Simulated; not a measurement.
We consider rock-salt LiBr, described by r²SCAN+rVV10 (plane waves, PAW).

Numerical settings: plane-wave cutoff 560 eV, 10×10×10 k mesh, Fermi–Dirac smearing 0.01 eV, scalar-relativistic PAW data made under PBE.

The volume scan:

```tsv
V (Å³/atom)	E − E_lowest (meV/atom)
18.910	7.54
19.312	3.23
19.714	0.78
20.117	0.00
20.519	0.72
20.921	2.79
21.324	6.07
```

Estimate the bulk modulus and its pressure derivative from these points.

V0 = 20.117 Å³/atom, B0 = 29.8 GPa, B′ = 4.4 (fit to the energies at full precision).

Measured, for comparison: bulk modulus 26.3 GPa (4 K, zero-point motion not removed; as tabulated in Doll and Stoll (1998), arXiv:cond-mat/9801031); equilibrium volume per atom 20.34 Å³/atom (low temperature, zero-point motion not removed; as tabulated in Doll and Stoll (1998), arXiv:cond-mat/9801031). Computed (rounded) less measured: bulk modulus +13 %, equilibrium volume per atom -1.1 %.

Computed values are for the static lattice.
